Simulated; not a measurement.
## GeS (Pnma, No. 62)

All values below come from PBE-D4 (PAW).

Run with plane-wave cutoff 520 eV, 16×14×6 k mesh (along the axes of the cell as run), Fermi–Dirac smearing 0.05 eV, scalar-relativistic PAW data made under PBE.

Cell: relaxed at this level.

For GeS (Pnma, No. 62), the equilibrium volume per atom is 19.97 Å³/atom and the band gap is 0.98 eV (on the SCF k mesh).

Measured, for comparison: band gap 1.65 eV (room temperature, no zero-point or thermal correction, our sources range from 1.58 to 1.65; as tabulated in Setten et al. (2017), arXiv:1709.07349).

Spin–orbit coupling is not included.

Computed values are for the static lattice.

It cost about 50 core-minutes (a rough figure) of CPU time.
